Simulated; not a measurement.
# Al2H (quartet): from Hartree-Fock to the top rungs at distance Al1–Al2 = 2.099 Å, cc-pVDZ

How much of the correlation energy of Al2H (quartet) does each wave-function method recover here?

The runs use an electronic-structure code, Gaussian basis; cc-pVDZ, core rule «outside noble gas», up to 10 orbitals frozen.

To be run: UHF; CCSD(T) on ROHF; CCSD(T) on UHF; BCCD(T) on ROHF; CISD; CCSDT(Q) on ROHF; CCSDT(Q) on UHF; CCSDTQ on ROHF; CCSDTQ on UHF; CASSCF and MRCISD+Q, 5 electrons in 5 orbitals; CASSCF and NEVPT2, 5 electrons in 5 orbitals; CASSCF and MRCISD+Q, 7 electrons in 9 orbitals; CASSCF and NEVPT2, 7 electrons in 9 orbitals; Full CI.

8 further runs of the same task are left out: 8 for a known fault of the program.

## 1. The geometry

The geometry derives from a PBE0/def2-TZVP stationary point (not a proven minimum). One bond is set to the value named and the two fragments are kept rigid.

3 atoms, charge 0, spin multiplicity 4.

Atoms are counted from 1 here; the program's logs count them from 0.

Bond lengths: Al1–Al2 2.099 Å, Al1–H3 1.583 Å. Angles: Al2–Al1–H3 180.0°.

In the tables R marks a restricted open-shell determinant and U an unrestricted one; 'pair' is the active space of 5 electrons in 5 orbitals; 'valence' is the active space of 7 electrons in 9 orbitals; energies count from the table's Hartree-Fock row.

## 2. UHF

File in.yaml:

```yaml
crystal:
  periodic: [false, false, false]
  atoms:
    - {symbol: Al, position_ang: [0.000000, 0.000000, 0.171918]}
    - {symbol: Al, position_ang: [0.000000, 0.000000, -1.927082]}
    - {symbol: H, position_ang: [0.000000, 0.000000, 1.755165]}
basis:
  gaussian: {orbitals: cc-pVDZ}
magnetization: {spin_polarized: true, initial_magnetization: 3}
hamiltonian: {xc: hf}
output: {orbitals: {seedname: orbitals}}
```

The run is started by

```bash
$ dft run in.yaml --threads 1 --pin off --events-out ev --progress --plain --max-ram 4096MiB --backend cpu
```

Output:

```text
Functional definition: HF
  name "HF"
  cite "Fock, Z. Phys. 61, 126 (1930) doi:10.1007/BF01340294"
  parent pbe
  exchange = exact_x
  correlation = 0
406 factors; integrals over basis functions are off by at most 9.7e-4 eV
mean field evaluation 1: about -13178.0567 eV, gradient 6.1e0 eV
mean field evaluation 2: about -13178.0616 eV, gradient 6.1e0 eV
mean field evaluation 4: about -13179.0061 eV, gradient 1.1e0 eV
mean field evaluation 8: about -13179.0761 eV, gradient 1.3e-1 eV
mean field -13179.07715370 eV, -484.3221522991 hartree, gradient 2.1e-5 eV, S^2 3.759519; 0 other end points of the search recorded, 0 dependent functions left out
reference -13179.07715370 eV, -484.3221522991 hartree; 15, 12 occupied and 26, 29 virtual orbitals, 406 factors
Total energy: -13179.07715370 eV, -484.3221522991 hartree
```

It took 0.37 s on 1 thread of AMD EPYC 7R13, shared host.

From the report: ⟨S²⟩ of the determinant 3.760 (pure quartet: 3.75).

## 3. CCSD(T) on ROHF

in.yaml: that of step 2 with these lines changed.

```diff
@@ -8,4 +8,4 @@
   gaussian: {orbitals: cc-pVDZ}
-magnetization: {spin_polarized: true, initial_magnetization: 3}
-hamiltonian: {xc: hf}
-output: {orbitals: {seedname: orbitals}}
+magnetization: {spin_polarized: false, initial_magnetization: 3}
+correlation: {method: ccsd_t, electrons: outside_noble_gas}
+output: {forces: true}
```

Same command.

Output (excerpt; [...] marks lines left out):

```text
Functional definition: HF
  name "HF"
  cite "Fock, Z. Phys. 61, 126 (1930) doi:10.1007/BF01340294"
  parent pbe
[...]
406 factors; integrals over basis functions are off by at most 9.7e-4 eV
[...]
mean field -13179.02884969 eV, -484.3203771595 hartree, gradient 1.2e-6 eV, S^2 3.750000; 1 other end points of the search recorded, 0 dependent functions left out
[...]
determinant -13179.02884969 eV, -484.3203771595 hartree, with singles and doubles -13181.99934547 eV, -484.4295408659 hartree
determinant -13176.12820025 eV, -484.2137802587 hartree, with singles and doubles -13178.94192012 eV, -484.3171825566 hartree
10 core orbitals not correlated: weight in the atoms' cores, before any rotation towards them, 1.000 or more for the frozen orbitals, at most 0.000 for the correlated occupied ones
reference -13179.02884969 eV, -484.3203771595 hartree; 5, 2 occupied and 26, 29 virtual orbitals, 406 factors
second order -2.27324492 eV of doubles, -0.02360896 eV of singles
cycle   1  -2.97061065 eV  change   -1.1e-4 eV  update   7.1e-4
[...]
cycle   9  -2.97077787 eV  change    2.1e-7 eV  update   3.3e-7
perturbative correction -0.11426498 eV, -0.0041991607 hartree
[...]
Total energy: -13182.11389254 eV, -484.4337503931 hartree
Atom 0 at     0.000000     0.000000     0.171918 Å, force    -0.000000     0.000000     4.717155 eV/Å
Atom 1 at     0.000000     0.000000    -1.927082 Å, force    -0.000000    -0.000000    -4.800681 eV/Å
Atom 2 at     0.000000     0.000000     1.755165 Å, force     0.000000     0.000000     0.083526 eV/Å
Dipole moment:     0.000000    -0.000000    -0.031075 e Å
```

It took 1.9 s on 1 thread of AMD EPYC 7R13, shared host.

From the report: correlation -3.0850 eV; T1 0.029; largest double amplitude 0.06.

## 4. CCSD(T) on UHF

in.yaml: that of step 3 with these lines changed.

```diff
@@ -8,3 +8,3 @@
   gaussian: {orbitals: cc-pVDZ}
-magnetization: {spin_polarized: false, initial_magnetization: 3}
+magnetization: {spin_polarized: true, initial_magnetization: 3}
 correlation: {method: ccsd_t, electrons: outside_noble_gas}
```

Same command.

Output (excerpt; [...] marks lines left out):

```text
Functional definition: HF
  name "HF"
  cite "Fock, Z. Phys. 61, 126 (1930) doi:10.1007/BF01340294"
  parent pbe
[...]
406 factors; integrals over basis functions are off by at most 9.7e-4 eV
[...]
mean field -13179.07715370 eV, -484.3221522991 hartree, gradient 4.9e-6 eV, S^2 3.759519; 1 other end points of the search recorded, 0 dependent functions left out
determinant -13179.07715370 eV, -484.3221522991 hartree, with singles and doubles -13182.00066928 eV, -484.4295895149 hartree
determinant -13176.25961784 eV, -484.2186097661 hartree, with singles and doubles -13178.94556725 eV, -484.3173165862 hartree
10 core orbitals not correlated: weight in the atoms' cores, before any rotation towards them, 1.000 or more for the frozen orbitals, at most 0.000 for the correlated occupied ones
reference -13179.07715370 eV, -484.3221522991 hartree; 5, 2 occupied and 26, 29 virtual orbitals, 406 factors
second order -2.23129646 eV of doubles, -0.00000000 eV of singles
cycle   1  -2.92360006 eV  change   -8.4e-5 eV  update   8.1e-4
[...]
cycle   9  -2.92383389 eV  change    5.2e-7 eV  update   3.1e-7
perturbative correction -0.11275235 eV, -0.0041435726 hartree
[...]
Total energy: -13182.11373995 eV, -484.4337447855 hartree
Atom 0 at     0.000000     0.000000     0.171918 Å, force    -0.000000     0.000000     4.716907 eV/Å
Atom 1 at     0.000000     0.000000    -1.927082 Å, force     0.000000     0.000000    -4.800286 eV/Å
Atom 2 at     0.000000     0.000000     1.755165 Å, force     0.000000     0.000000     0.083378 eV/Å
Dipole moment:     0.000000    -0.000000    -0.030913 e Å
```

Wall time 2 s (1 thread of AMD EPYC 7R13, shared host).

From the report: ⟨S²⟩ of the determinant 3.760 (pure quartet: 3.75); correlation -3.0366 eV; T1 0.026; largest double amplitude 0.06.

## 5. BCCD(T) on ROHF

in.yaml: that of step 4 with these lines changed.

```diff
@@ -8,4 +8,3 @@
   gaussian: {orbitals: cc-pVDZ}
-magnetization: {spin_polarized: true, initial_magnetization: 3}
-correlation: {method: ccsd_t, electrons: outside_noble_gas}
-output: {forces: true}
+magnetization: {spin_polarized: false, initial_magnetization: 3}
+correlation: {method: bccd_t, electrons: outside_noble_gas}
```

The command is unchanged.

Output (excerpt; [...] marks lines left out):

```text
Functional definition: HF
  name "HF"
  cite "Fock, Z. Phys. 61, 126 (1930) doi:10.1007/BF01340294"
  parent pbe
[...]
406 factors; integrals over basis functions are off by at most 9.7e-4 eV
[...]
mean field -13179.02884969 eV, -484.3203771595 hartree, gradient 1.2e-6 eV, S^2 3.750000; 1 other end points of the search recorded, 0 dependent functions left out
[...]
determinant -13179.02884969 eV, -484.3203771595 hartree, with singles and doubles -13181.99934547 eV, -484.4295408659 hartree
determinant -13176.12820025 eV, -484.2137802587 hartree, with singles and doubles -13178.94192012 eV, -484.3171825566 hartree
10 core orbitals not correlated: weight in the atoms' cores, before any rotation towards them, 1.000 or more for the frozen orbitals, at most 0.000 for the correlated occupied ones
reference -13179.02884969 eV, -484.3203771595 hartree; 5, 2 occupied and 26, 29 virtual orbitals, 406 factors
second order -2.27324492 eV of doubles, -0.02360896 eV of singles
cycle   1  -2.97020328 eV  change    2.9e-4 eV  update   5.9e-3
[...]
cycle   8  -2.96787591 eV  change   -1.3e-6 eV  update   8.7e-6
perturbative correction -0.11669266 eV, -0.0042883762 hartree
Total energy: -13182.11341826 eV, -484.4337329635 hartree
```

It took 1.2 s on 1 thread of AMD EPYC 7R13, shared host.

From the report: correlation -3.0846 eV; largest double amplitude 0.06.

## 6. CISD

in.yaml: that of step 5 with these lines changed.

```diff
@@ -9,2 +9,2 @@
 magnetization: {spin_polarized: false, initial_magnetization: 3}
-correlation: {method: bccd_t, electrons: outside_noble_gas}
+correlation: {active_space: {ras: {orbitals: [2, 3, 26], electrons: 7, max_holes: 2, max_particles: 2}, fixed_orbitals: true}}
```

The command is unchanged.

Output:

```text
Functional definition: HF
  name "HF"
  cite "Fock, Z. Phys. 61, 126 (1930) doi:10.1007/BF01340294"
  parent pbe
  exchange = exact_x
  correlation = 0
406 factors; integrals over basis functions are off by at most 9.7e-4 eV
mean field evaluation 1: about -13178.0526 eV, gradient 6.6e0 eV
mean field evaluation 2: about -13178.0566 eV, gradient 6.6e0 eV
mean field evaluation 4: about -13178.9817 eV, gradient 1.0e0 eV
mean field evaluation 8: about -13179.0288 eV, gradient 1.7e-2 eV
mean field -13179.02884969 eV, -484.3203771595 hartree, gradient 1.2e-6 eV, S^2 3.750000; 0 other end points of the search recorded, 0 dependent functions left out
reference -13179.02884969 eV, -484.3203771595 hartree; 15, 12 occupied and 26, 29 virtual orbitals, 406 factors
state -13181.89999844 eV, -484.4258899298 hartree
Total energy: -13181.89999844 eV, -484.4258899298 hartree
```

It took 1.6 s on 1 thread of AMD EPYC 7R13, shared host.

From the report: 10,048 determinants.

## 7. CCSDT(Q) on ROHF

in.yaml: that of step 6 with these lines changed.

```diff
@@ -9,2 +9,2 @@
 magnetization: {spin_polarized: false, initial_magnetization: 3}
-correlation: {active_space: {ras: {orbitals: [2, 3, 26], electrons: 7, max_holes: 2, max_particles: 2}, fixed_orbitals: true}}
+correlation: {method: ccsdt_q, electrons: outside_noble_gas}
```

Launched as before.

Output (excerpt; [...] marks lines left out):

```text
Functional definition: HF
  name "HF"
  cite "Fock, Z. Phys. 61, 126 (1930) doi:10.1007/BF01340294"
  parent pbe
[...]
737 factors; integrals over basis functions are off by at most 1.2e-7 eV
[...]
mean field -13179.02888963 eV, -484.3203786272 hartree, gradient 1.1e-6 eV, S^2 3.750000; 1 other end points of the search recorded, 0 dependent functions left out
[...]
determinant -13179.02888963 eV, -484.3203786272 hartree, with singles and doubles -13181.99938228 eV, -484.4295422187 hartree
determinant -13176.12823217 eV, -484.2137814318 hartree, with singles and doubles -13178.94181157 eV, -484.3171785676 hartree
10 core orbitals not correlated: weight in the atoms' cores, before any rotation towards them, 1.000 or more for the frozen orbitals, at most 0.000 for the correlated occupied ones
reference -13179.02888963 eV, -484.3203786272 hartree; 5, 2 occupied and 26, 29 virtual orbitals, 737 factors
second order -2.27325533 eV of doubles, -0.02360817 eV of singles
cycle   1  -2.76134141 eV  change   -4.6e-1 eV  update   7.6e-2
[...]
cycle  16  -3.11971175 eV  change    5.9e-7 eV  update   4.5e-7
perturbative correction -0.00641526 eV, -0.0002357563 hartree
Total energy: -13182.15501663 eV, -484.4352616757 hartree
```

It took 5 s on 1 thread of AMD EPYC 7R13, shared host.

From the report: correlation -3.1261 eV; T1 0.032; largest double amplitude 0.07.

## 8. CCSDT(Q) on UHF

in.yaml: that of step 7 with these lines changed.

```diff
@@ -8,3 +8,3 @@
   gaussian: {orbitals: cc-pVDZ}
-magnetization: {spin_polarized: false, initial_magnetization: 3}
+magnetization: {spin_polarized: true, initial_magnetization: 3}
 correlation: {method: ccsdt_q, electrons: outside_noble_gas}
```

Same command.

Output (excerpt; [...] marks lines left out):

```text
Functional definition: HF
  name "HF"
  cite "Fock, Z. Phys. 61, 126 (1930) doi:10.1007/BF01340294"
  parent pbe
[...]
737 factors; integrals over basis functions are off by at most 1.2e-7 eV
[...]
mean field -13179.07719213 eV, -484.3221537114 hartree, gradient 5.0e-6 eV, S^2 3.759518; 1 other end points of the search recorded, 0 dependent functions left out
determinant -13179.07719213 eV, -484.3221537114 hartree, with singles and doubles -13182.00070604 eV, -484.4295908660 hartree
determinant -13176.25965041 eV, -484.2186109630 hartree, with singles and doubles -13178.94570115 eV, -484.3173215071 hartree
10 core orbitals not correlated: weight in the atoms' cores, before any rotation towards them, 1.000 or more for the frozen orbitals, at most 0.000 for the correlated occupied ones
reference -13179.07719213 eV, -484.3221537114 hartree; 5, 2 occupied and 26, 29 virtual orbitals, 737 factors
second order -2.23130793 eV of doubles, -0.00000000 eV of singles
cycle   1  -2.70320135 eV  change   -4.7e-1 eV  update   7.7e-2
[...]
cycle  16  -3.07173226 eV  change    6.8e-7 eV  update   4.2e-7
perturbative correction -0.00642877 eV, -0.0002362530 hartree
Total energy: -13182.15535316 eV, -484.4352740429 hartree
```

Wall time 4.6 s (1 thread of AMD EPYC 7R13, shared host).

From the report: ⟨S²⟩ of the determinant 3.760 (pure quartet: 3.75); correlation -3.0782 eV; T1 0.029; largest double amplitude 0.07.

## 9. CCSDTQ on ROHF

in.yaml: that of step 8 with these lines changed.

```diff
@@ -8,3 +8,3 @@
   gaussian: {orbitals: cc-pVDZ}
-magnetization: {spin_polarized: true, initial_magnetization: 3}
-correlation: {method: ccsdt_q, electrons: outside_noble_gas}
+magnetization: {spin_polarized: false, initial_magnetization: 3}
+correlation: {method: ccsdtq, electrons: outside_noble_gas}
```

The run is started by

```bash
$ dft run in.yaml --threads 2 --pin off --events-out ev --progress --plain --max-ram 24576MiB --backend cuda --devices 0, --max-vram 18GiB
```

Output (excerpt; [...] marks lines left out):

```text
Functional definition: HF
  name "HF"
  cite "Fock, Z. Phys. 61, 126 (1930) doi:10.1007/BF01340294"
  parent pbe
[...]
737 factors; integrals over basis functions are off by at most 1.2e-7 eV
[...]
mean field -13179.02888963 eV, -484.3203786272 hartree, gradient 1.1e-6 eV, S^2 3.750000; 1 other end points of the search recorded, 0 dependent functions left out
[...]
determinant -13179.02888963 eV, -484.3203786272 hartree, with singles and doubles -13181.99938145 eV, -484.4295421880 hartree
determinant -13176.12823217 eV, -484.2137814318 hartree, with singles and doubles -13178.94183772 eV, -484.3171795287 hartree
10 core orbitals not correlated: weight in the atoms' cores, before any rotation towards them, 1.000 or more for the frozen orbitals, at most 0.000 for the correlated occupied ones
reference -13179.02888963 eV, -484.3203786272 hartree; 5, 2 occupied and 26, 29 virtual orbitals, 737 factors
second order -2.27325533 eV of doubles, -0.02360817 eV of singles
cycle   1  -2.76134239 eV  change   -4.6e-1 eV  update   7.6e-2
[...]
cycle  16  -3.12744773 eV  change    6.8e-7 eV  update   8.7e-7
Total energy: -13182.15633736 eV, -484.4353102116 hartree
```

It took 23 s on 1 × H100 (card shared with other runs) with 2 threads of AMD EPYC 7R13, shared host; peak host memory 0.86 GiB.

From the report: correlation -3.1274 eV; T1 0.032; largest double amplitude 0.07.

## 10. CCSDTQ on UHF

in.yaml: that of step 9 with these lines changed.

```diff
@@ -8,3 +8,3 @@
   gaussian: {orbitals: cc-pVDZ}
-magnetization: {spin_polarized: false, initial_magnetization: 3}
+magnetization: {spin_polarized: true, initial_magnetization: 3}
 correlation: {method: ccsdtq, electrons: outside_noble_gas}
```

Same command.

Output (excerpt; [...] marks lines left out):

```text
Functional definition: HF
  name "HF"
  cite "Fock, Z. Phys. 61, 126 (1930) doi:10.1007/BF01340294"
  parent pbe
[...]
737 factors; integrals over basis functions are off by at most 1.2e-7 eV
[...]
mean field -13179.07719213 eV, -484.3221537114 hartree, gradient 5.0e-6 eV, S^2 3.759518; 1 other end points of the search recorded, 0 dependent functions left out
determinant -13179.07719213 eV, -484.3221537114 hartree, with singles and doubles -13182.00070522 eV, -484.4295908359 hartree
determinant -13176.25965041 eV, -484.2186109630 hartree, with singles and doubles -13178.94570209 eV, -484.3173215415 hartree
10 core orbitals not correlated: weight in the atoms' cores, before any rotation towards them, 1.000 or more for the frozen orbitals, at most 0.000 for the correlated occupied ones
reference -13179.07719213 eV, -484.3221537114 hartree; 5, 2 occupied and 26, 29 virtual orbitals, 737 factors
second order -2.23130793 eV of doubles, -0.00000000 eV of singles
cycle   1  -2.70320232 eV  change   -4.7e-1 eV  update   7.7e-2
[...]
cycle  17  -3.07941217 eV  change    3.1e-7 eV  update   3.9e-7
Total energy: -13182.15660430 eV, -484.4353200214 hartree
```

Run time: 19 s. Hardware: 1 × H100 (card shared with other runs) with 2 threads of AMD EPYC 7R13, shared host; peak host memory 0.87 GiB.

From the report: ⟨S²⟩ of the determinant 3.760 (pure quartet: 3.75); correlation -3.0794 eV; T1 0.029; largest double amplitude 0.07.

## 11. CASSCF and MRCISD+Q, 5 electrons in 5 orbitals

in.yaml: that of step 10 with these lines changed.

```diff
@@ -8,3 +8,3 @@
   gaussian: {orbitals: cc-pVDZ}
-magnetization: {spin_polarized: true, initial_magnetization: 3}
-correlation: {method: ccsdtq, electrons: outside_noble_gas}
+magnetization: {spin_polarized: false, initial_magnetization: 3}
+correlation: {method: fic_mrcisd_q, electrons: outside_noble_gas, active_space: {window: {electrons: 5, orbitals: 5}}}
```

The run is started by

```bash
$ dft run in.yaml --threads 1 --pin off --events-out ev --progress --plain --max-ram 4096MiB --backend cpu
```

Output (excerpt; [...] marks lines left out):

```text
Functional definition: HF
  name "HF"
  cite "Fock, Z. Phys. 61, 126 (1930) doi:10.1007/BF01340294"
  parent pbe
[...]
406 factors; integrals over basis functions are off by at most 9.7e-4 eV
[...]
mean field -13179.02884969 eV, -484.3203771595 hartree, gradient 1.2e-6 eV, S^2 3.750000; 0 other end points of the search recorded, 0 dependent functions left out
reference -13179.02884969 eV, -484.3203771595 hartree; 15, 12 occupied and 26, 29 virtual orbitals, 406 factors
state -13179.42496691 eV, -484.3349341988 hartree
contracted CI cycle   1: correlation 0.00000000 eV, 0.0000000000 hartree, residual 9.24e0 eV
contracted CI cycle   2: correlation -2.35426538 eV, -0.0865176568 hartree, residual 1.76e0 eV
contracted CI cycle   3: correlation -2.45732997 eV, -0.0903052107 hartree, residual 5.75e-1 eV
contracted CI cycle   4: correlation -2.46736377 eV, -0.0906739460 hartree, residual 2.08e-1 eV
[...]
contracted CI cycle   5: correlation -2.62119458 eV, -0.0963271241 hartree, residual 6.43e-2 eV
contracted CI cycle   6: correlation -2.62132361 eV, -0.0963318660 hartree, residual 2.02e-2 eV
contracted CI cycle   7: correlation -2.62133746 eV, -0.0963323747 hartree, residual 6.65e-3 eV
contracted CI cycle   8: correlation -2.62133891 eV, -0.0963324282 hartree, residual 2.30e-3 eV
contracted CI cycle   9: correlation -2.62133907 eV, -0.0963324341 hartree, residual 7.15e-4 eV
state -13179.27318456 eV, -484.3293563002 hartree; corrected -13182.13400346 eV, -484.4344894557 hartree
state -13179.27318456 eV, -484.3293563002 hartree; corrected -13182.13400346 eV, -484.4344894557 hartree
the orbitals are reached from a further start. From the first start the search ends at -13179.42496291 eV, -484.3349340518 hartree
WARN: the results are in doubt because another end's mean lies 0.152 eV lower, and its corrected mean 0.015 eV higher
Total energy: -13182.13400346 eV, -484.4344894557 hartree
In doubt: another end's mean lies 0.152 eV lower, and its corrected mean 0.015 eV higher
```

Run time: 2.4 s. Hardware: 1 thread of AMD EPYC 7R13, shared host.

From the report: 8 determinants; active occupations 1.98, 1.00, 1.00, 1.00, 0.02. Mind the lines of doubt at the end of the log.

## 12. CASSCF and NEVPT2, 5 electrons in 5 orbitals

in.yaml: that of step 11 with these lines changed.

```diff
@@ -9,2 +9,2 @@
 magnetization: {spin_polarized: false, initial_magnetization: 3}
-correlation: {method: fic_mrcisd_q, electrons: outside_noble_gas, active_space: {window: {electrons: 5, orbitals: 5}}}
+correlation: {method: sc_nevpt2, electrons: outside_noble_gas, active_space: {window: {electrons: 5, orbitals: 5}}}
```

Same command.

Output (excerpt; [...] marks lines left out):

```text
Functional definition: HF
  name "HF"
  cite "Fock, Z. Phys. 61, 126 (1930) doi:10.1007/BF01340294"
  parent pbe
[...]
406 factors; integrals over basis functions are off by at most 9.7e-4 eV
[...]
mean field -13179.02884969 eV, -484.3203771595 hartree, gradient 1.2e-6 eV, S^2 3.750000; 0 other end points of the search recorded, 0 dependent functions left out
reference -13179.02884969 eV, -484.3203771595 hartree; 15, 12 occupied and 26, 29 virtual orbitals, 406 factors
state -13179.42496691 eV, -484.3349341988 hartree
state -13179.42496691 eV, -484.3349341988 hartree; corrected -13181.28910989 eV, -484.4034401898 hartree
state -13179.27318456 eV, -484.3293563002 hartree
state -13179.27318456 eV, -484.3293563002 hartree; corrected -13181.32376217 eV, -484.4047136378 hartree
state -13179.27318456 eV, -484.3293563002 hartree; corrected -13181.32376217 eV, -484.4047136378 hartree
the orbitals are reached from a further start. From the first start the search ends at -13179.42496291 eV, -484.3349340518 hartree
WARN: the results are in doubt because another end's mean lies 0.152 eV lower, and its corrected mean 0.035 eV higher
Total energy: -13181.32376217 eV, -484.4047136378 hartree
In doubt: another end's mean lies 0.152 eV lower, and its corrected mean 0.035 eV higher
```

Run time: 1.5 s. Hardware: 1 thread of AMD EPYC 7R13, shared host.

From the report: 8 determinants; active occupations 1.98, 1.00, 1.00, 1.00, 0.02. Mind the lines of doubt at the end of the log.

(Part 1 of 2 ends here.)
